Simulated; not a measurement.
With plane-wave PAW r²SCAN, Zr₃N₄ in the cubic phase (I-43d; N on 16c, Zr on 12a) relaxes to a = 6.776 Å. Against the elements it lies at -1.74 eV/atom, with no fitted shifts.

The Kohn–Sham gap is 1.01 eV (direct). The valence maximum lies at Γ and the conduction minimum at Γ. The screened hybrid HSE06 puts the gap at 1.56 eV. Gap from r²SCAN with spin–orbit coupling: 0.98 eV.

An equation-of-state fit gives a bulk modulus of 188 GPa. The relaxed-ion elastic constants in GPa are C11 = 363, C12 = 110, C44 = 101. The elastic constants imply a Debye temperature near 587 K. Perturbation theory gives ε∞ = 11.3. Letting the ions move raises it to ε0 = 44.0. Born charges are N -3.83, Zr +5.11 e. Without the LO–TO term the highest mode at Γ lies at 676 cm⁻¹. Bader charges are N -1.73, Zr +2.31 e.

Measured, for comparison: gap (eV) 1.60 [N 1s X-ray absorption and emission; temperature not stated; as given in Mikhail Yablonskikh, Dmytro Dzivenko, Judith Bourguille et al., physica status solidi (a) (2013), doi:10.1002/pssa.201330338] against 1.01 (0.98 with spin–orbit coupling); HSE06 1.56. The calculation is for a static lattice.

The cell was relaxed with r²SCAN under the symmetry of its start; of distortions, only those at the zone centre were tested. The run is not spin-polarised. The references are the lowest solids computed at this level, not always the standard phases (solids in place of the gases). Scalar-relativistic: spin–orbit coupling is off unless named, which matters more the heavier the elements.

Potentials: the later of the program's two PAW sets.
